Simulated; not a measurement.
# CH2Li (doublet): correlated methods under varied settings at distance C1–Li2 = 2.984 Å, part 2 of 2

Gaussian basis; the settings change from run to run. Earlier steps stand in the parts before.

**6. CASSCF(5,3)/def2-mTZVP**

Input file in.yaml:

```yaml
crystal:
  periodic: [false, false, false]
  atoms:
    - {symbol: C, position_ang: [0.000000, 0.000000, 0.923868]}
    - {symbol: Li, position_ang: [0.000000, 0.000000, -2.060132]}
    - {symbol: H, position_ang: [0.000000, 0.876160, 1.588923]}
    - {symbol: H, position_ang: [0.000000, -0.876160, 1.588923]}
basis:
  gaussian: {orbitals: def2-mTZVP}
magnetization: {spin_polarized: false, initial_magnetization: 1}
correlation: {active_space: {window: {electrons: 5, orbitals: 3}}}
```

On the command line:

```bash
$ dft run in.yaml --threads 1 --pin off --events-out ev --progress --plain --max-ram 2393MiB
```

What it wrote:

```text
Functional definition: HF
  name "HF"
  cite "Fock, Z. Phys. 61, 126 (1930) doi:10.1007/BF01340294"
  parent pbe
  exchange = exact_x
  correlation = 0
348 factors; integrals over basis functions are off by at most 1.0e-3 eV
mean field evaluation 1: about -1259.2919 eV, gradient 2.2e1 eV
mean field evaluation 2: about -1259.2929 eV, gradient 2.2e1 eV
mean field evaluation 4: about -1259.9734 eV, gradient 1.1e1 eV
mean field evaluation 8: about -1260.5773 eV, gradient 8.9e-4 eV
mean field evaluation 16: about -1261.0636 eV, gradient 2.5e-1 eV
mean field evaluation 32: about -1260.5016 eV, gradient 2.2e0 eV
mean field -1261.06478738 eV, -46.3432761559 hartree, gradient 2.3e-6 eV, S^2 0.750000; 5 other end points of the search recorded, 0 dependent functions left out
reference -1261.06478738 eV, -46.3432761559 hartree; 6, 5 occupied and 27, 28 virtual orbitals, 348 factors
state -1261.06478738 eV, -46.3432761559 hartree
Total energy: -1261.06478738 eV, -46.3432761559 hartree
```

It took 0.36 s on 1 thread of AMD EPYC 7B13, shared host.

From the report: 3 determinants; active occupations 2.00, 2.00, 1.00. With so small a space the active step adds no correlation: the energy is the mean field's.

**7. NEVPT2(1,10)/def2-SVP**

Edit in.yaml of step 6 so:

```diff
@@ -8,4 +8,4 @@
 basis:
-  gaussian: {orbitals: def2-mTZVP}
+  gaussian: {orbitals: def2-SVP}
 magnetization: {spin_polarized: false, initial_magnetization: 1}
-correlation: {active_space: {window: {electrons: 5, orbitals: 3}}}
+correlation: {method: sc_nevpt2, electrons: all, active_space: {window: {electrons: 1, orbitals: 10}}}
```

The command is unchanged.

What it wrote, shortened:

```text
Functional definition: HF
  name "HF"
  cite "Fock, Z. Phys. 61, 126 (1930) doi:10.1007/BF01340294"
  parent pbe
[...]
383 factors; integrals over basis functions are off by at most 3.8e-4 eV
[...]
mean field -1259.84928677 eV, -46.2986073322 hartree, gradient 1.5e-6 eV, S^2 0.750000; 3 other end points of the search recorded, 0 dependent functions left out
reference -1259.84928677 eV, -46.2986073322 hartree; 6, 5 occupied and 27, 28 virtual orbitals, 383 factors
state -1259.84928677 eV, -46.2986073322 hartree
state -1259.84928677 eV, -46.2986073322 hartree; corrected -1263.63799908 eV, -46.4378399416 hartree
state -1259.33226569 eV, -46.2796071580 hartree
state -1259.33226569 eV, -46.2796071580 hartree; corrected -1262.38460404 eV, -46.3917785235 hartree
state -1259.84928677 eV, -46.2986073322 hartree; corrected -1263.63799908 eV, -46.4378399416 hartree
WARN: 9 active orbitals are nearly empty or full. The corrections depend on them more than the energy does, and are more stable in an active space without them
Total energy: -1263.63799908 eV, -46.4378399416 hartree
```

Run time: 0.97 s. Hardware: 1 thread of AMD EPYC 7B13, shared host.

From the report: 3 determinants; active occupations 1.00, 0.00, 0.00, 0.00, 0.00, 0.00, 0.00, 0.00, 0.00, 0.00. The report marks this result as in doubt.

**8. HF (UHF)/def2-SVP**

Edit in.yaml of step 7 so:

```diff
@@ -9,3 +9,4 @@
   gaussian: {orbitals: def2-SVP}
-magnetization: {spin_polarized: false, initial_magnetization: 1}
-correlation: {method: sc_nevpt2, electrons: all, active_space: {window: {electrons: 1, orbitals: 10}}}
+magnetization: {spin_polarized: true, initial_magnetization: 1}
+hamiltonian: {xc: hf}
+output: {forces: true, orbitals: {seedname: orbitals}}
```

Launched as before.

What it wrote, shortened:

```text
Functional definition: HF
  name "HF"
  cite "Fock, Z. Phys. 61, 126 (1930) doi:10.1007/BF01340294"
  parent pbe
[...]
383 factors; integrals over basis functions are off by at most 3.8e-4 eV
[...]
mean field -1260.35338014 eV, -46.3171324218 hartree, gradient 2.0e-5 eV, S^2 1.442672; 3 other end points of the search recorded, 0 dependent functions left out
[...]
reference -1260.35338014 eV, -46.3171324218 hartree; 6, 5 occupied and 27, 28 virtual orbitals, 383 factors
Total energy: -1260.35338014 eV, -46.3171324218 hartree
Atom 0 at     0.000000     0.000000     0.923868 Å, force     0.000000    -0.000000     1.614316 eV/Å
Atom 1 at     0.000000     0.000000    -2.060132 Å, force    -0.000000    -0.000000     0.609706 eV/Å
Atom 2 at     0.000000     0.876160     1.588923 Å, force    -0.000000     0.405236    -1.112011 eV/Å
Atom 3 at     0.000000    -0.876160     1.588923 Å, force    -0.000000    -0.405236    -1.112011 eV/Å
Dipole moment:    -0.000000    -0.000000    -0.541323 e Å
```

Run time: 0.39 s. Hardware: 1 thread of AMD EPYC 7B13, shared host.

From the report: ⟨S²⟩ of the determinant 1.443 (pure doublet: 0.75). The determinant of HF (⟨S²⟩ 1.44) is far from a pure spin state, so its energy mixes those of several spin states; that is harmless only where they are near-degenerate.

**9. HF (UHF)/STO-3G**

Edit in.yaml of step 8 so:

```diff
@@ -8,5 +8,5 @@
 basis:
-  gaussian: {orbitals: def2-SVP}
+  gaussian: {orbitals: STO-3G, fitting: {mean_field: def2-universal-jkfit}}
 magnetization: {spin_polarized: true, initial_magnetization: 1}
-hamiltonian: {xc: hf}
-output: {forces: true, orbitals: {seedname: orbitals}}
+hamiltonian: {xc: hf, pseudopotentials: {relativity: scalar}}
+output: {orbitals: {seedname: orbitals}}
```

Launched as before.

What it wrote:

```text
Functional definition: HF
  name "HF"
  cite "Fock, Z. Phys. 61, 126 (1930) doi:10.1007/BF01340294"
  parent pbe
  exchange = exact_x
  correlation = 0
162 factors; integrals over basis functions are off by at most 3.8e-3 eV
mean field evaluation 1: about -1241.9977 eV, gradient 1.1e1 eV
mean field evaluation 2: about -1243.8694 eV, gradient 3.8e0 eV
mean field evaluation 4: about -1244.1791 eV, gradient 5.4e-1 eV
mean field evaluation 8: about -1244.3661 eV, gradient 1.0e0 eV
mean field evaluation 16: about -1245.3116 eV, gradient 5.3e-1 eV
mean field evaluation 32: about -1232.1702 eV, gradient 1.0e1 eV
mean field evaluation 64: about -1241.9981 eV, gradient 1.1e1 eV
mean field -1245.31734156 eV, -45.7645681958 hartree, gradient 2.6e-5 eV, S^2 1.620092; 3 other end points of the search recorded, 0 dependent functions left out
reference -1245.31734156 eV, -45.7645681958 hartree; 6, 5 occupied and 6, 7 virtual orbitals, 162 factors
Total energy: -1245.31734156 eV, -45.7645681958 hartree
Relativity: scalar
```

Wall time 0.12 s (1 thread of AMD EPYC 7B13, shared host).

From the report: ⟨S²⟩ of the determinant 1.620 (pure doublet: 0.75). The determinant of HF (⟨S²⟩ 1.62) is far from a pure spin state, so its energy mixes those of several spin states; that is harmless only where they are near-degenerate.

**10. CCSDT(Q)/B on UHF/6-31G**

Edit in.yaml of step 9 so:

```diff
@@ -8,5 +8,5 @@
 basis:
-  gaussian: {orbitals: STO-3G, fitting: {mean_field: def2-universal-jkfit}}
+  gaussian: {orbitals: 6-31G}
 magnetization: {spin_polarized: true, initial_magnetization: 1}
-hamiltonian: {xc: hf, pseudopotentials: {relativity: scalar}}
-output: {orbitals: {seedname: orbitals}}
+correlation: {method: ccsdt_q_b, electrons: valence, diis_vectors: 4}
+accuracy: high
```

Same command.

What it wrote, shortened:

```text
Functional definition: HF
  name "HF"
  cite "Fock, Z. Phys. 61, 126 (1930) doi:10.1007/BF01340294"
  parent pbe
[...]
521 factors; integrals over basis functions are off by at most 2.9e-9 eV
[...]
mean field -1260.93383403 eV, -46.3384637088 hartree, gradient 1.6e-8 eV, S^2 1.509161; 23 other end points of the search recorded, 0 dependent functions left out
determinant -1260.93383403 eV, -46.3384637088 hartree, with singles and doubles -1263.34076080 eV, -46.4269166362 hartree
determinant -1260.24177930 eV, -46.3130311669 hartree, with singles and doubles -1262.32610051 eV, -46.3896285584 hartree
determinant -1260.11426216 eV, -46.3083449984 hartree, with singles and doubles -1263.20200906 eV, -46.4218176038 hartree
determinant -1259.78743651 eV, -46.2963343770 hartree, with singles and doubles -1262.19157893 eV, -46.3846849816 hartree
[...]
determinant -1257.52255488 eV, -46.2131015124 hartree, with singles and doubles -1260.12877646 eV, -46.3088783888 hartree
determinant -1257.51091172 eV, -46.2126736341 hartree, with singles and doubles -1260.70784171 eV, -46.3301586444 hartree
determinant -1260.93383403 eV, -46.3384637088 hartree, with singles and doubles -1263.39568184 eV, -46.4289349472 hartree
determinant -1260.11426216 eV, -46.3083449984 hartree, with singles and doubles -1263.33696550 eV, -46.4267771614 hartree
1 core orbitals not correlated: weight in the atoms' cores, before any rotation towards them, 1.000 or more for the frozen orbitals, at most 0.000 for the correlated occupied ones
reference -1260.93383403 eV, -46.3384637088 hartree; 5, 4 occupied and 16, 17 virtual orbitals, 521 factors
second order -1.70562365 eV of doubles, -0.00000000 eV of singles
cycle   1  -2.00304790 eV  change   -3.0e-1 eV  update   6.8e-2
[...]
cycle  57  -2.55589767 eV  change  -3.5e-10 eV  update  4.4e-10
perturbative correction -0.00840987 eV, -0.0003090569 hartree
Total energy: -1263.49814157 eV, -46.4327002728 hartree
```

It took 7.5 s on 1 thread of AMD EPYC 7B13, shared host.

From the report: ⟨S²⟩ of the determinant 1.509 (pure doublet: 0.75); correlation -2.5643 eV; T1 0.115; largest double amplitude 0.18. The determinant of CCSDT(Q)/B (⟨S²⟩ 1.51) is far from a pure spin state, so its energy mixes those of several spin states; high orders of coupled cluster remove much of that, low ones don't.

**11. All runs side by side**

 † marks a result that the program doubts.

```
                                       level         correlated  functions  energy (eV)    time
                      MRCISD+Q(3,3)/def2-SVP  outside noble gas         33   -1264.2715  0.85 s
BCCD on UHF/def2-SVP (beside a point charge)            valence         33   -1263.9463   4.9 s
                      CCSDT(Q) on UHF/6-31G*  outside noble gas         34   -1264.8065    14 s
                      CCSDT on UHF/def2-SVPD  outside noble gas         48   -1264.7639    13 s
                      CASSCF(5,3)/def2-mTZVP                            33   -1261.0648  0.36 s
                     NEVPT2(1,10)/def2-SVP †                all         33   -1263.6380  0.97 s
                           HF (UHF)/def2-SVP                            33   -1260.3534  0.39 s
            HF (UHF)/STO-3G (relativity set)                            12   -1245.3173  0.12 s
                     CCSDT(Q)/B on UHF/6-31G            valence         22   -1263.4981   7.5 s
```

**12. Outcome**

The summary covers parts 1 to 2.

| quantity | value |
| --- | --- |
| runs | 9 |
| quickest | HF (UHF)/STO-3G (relativity set), 0.12 s |
| slowest | CCSDT(Q) on UHF/6-31G*, 14 s |

In words: Total energies in different bases, with other cores or another treatment of relativity can't be set against each other. CCSDT(Q) on UHF/6-31G* took 117 times as long as HF (UHF)/STO-3G (relativity set); the jobs differ in more than the method.
